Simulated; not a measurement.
In PBE in a plane-wave PAW code, CdTe in the zinc blende structure (F-43m) relaxes to a = 6.619 Å. Cd has 4 nearest neighbours from 2.87 Å (tetrahedral); Te has 4 nearest neighbours from 2.87 Å (tetrahedral). Against the elements it lies at -0.46 eV/atom, with no fitted shifts.

It is gapped at this level: 0.58 eV (direct). The valence maximum lies at Γ and the conduction minimum at Γ. Gap from PBE with spin–orbit coupling: 0.32 eV. Electrons at the band edge weigh 0.052 mₑ (isotropic).

An equation-of-state fit gives a bulk modulus of 351 kbar.

Measured, for comparison: gap (eV) 1.63 [direct; static lattice; as given in Anna Miglio, Véronique Brousseau-Couture, Emile Godbout et al., npj Computational Materials (2020), arXiv:2011.12765] against 0.58 (0.32 with spin–orbit coupling); a (Å) 6.480 [room temperature; as given in M J Lucero, T M Henderson, G E Scuseria, Journal of Physics Condensed Matter (2012), arXiv:1111.4515] against 6.619; B₀ (GPa) 43.7 [room temperature; as given in arXiv:2303.01780] against 35.1. The calculation is for a static lattice.

The PBE relaxation kept the symmetry of its start. The references are the lowest solids computed at this level, not always the standard phases. Spin–orbit coupling is left out wherever it is not named.

Potentials: the earlier of the program's two PAW sets.
